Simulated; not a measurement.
We consider rock-salt RbI, described by rVV10 (PAW).

Run with plane-wave cutoff 520 eV, 8×8×8 k mesh, Fermi–Dirac smearing 0.01 eV, scalar-relativistic PAW data made under PBE.

Pressure at four volumes; x = ln(V/48.415 Å³). One pressure is withheld.

| V (Å³/atom) | x | P (GPa) |
|---|---|---|
| 45.510 | -0.0619 | ? |
| 46.478 | -0.0408 | 0.604 |
| 48.415 | 0.0000 | -0.002 |
| 51.320 | 0.0583 | -0.669 |

Question: Pass a parabola P(x) through the three rows shown, estimate the bulk modulus and its pressure derivative near zero pressure, and predict the withheld pressure.

Answer: Slopes between the rows: (-0.002 − (0.604))/(0.0000 − (-0.0408)) = -14.85 and (-0.669 − (-0.002))/(0.0583 − (0.0000)) = -11.44 GPa. Their difference over the span 0.0991 is c = 3.41/0.0991 = 34.4 GPa, so P(x) = 0.604 + (-14.85)(x − (-0.0408)) + 34.4 (x − (-0.0408))(x − (0.0000)). At the middle row B = −dP/dx = −[-14.85 + 34.4 × 0.0408] = 13.4 GPa, and B′ = dB/dP = 2c/B = 5.1. At x = -0.0619 the parabola gives 0.962 GPa; the run gives 0.966 GPa. The Birch–Murnaghan fit to the energies at all volumes has B0 = 13.3 GPa and B′ = 5.2.

Measured, for comparison: bulk modulus 13.1 GPa (4 K, zero-point motion not removed; as tabulated in Doll and Stoll (1998), arXiv:cond-mat/9801031). Computed (rounded) less measured: bulk modulus +2 %.

Spin–orbit coupling is not included.

The program is a first-principles code.
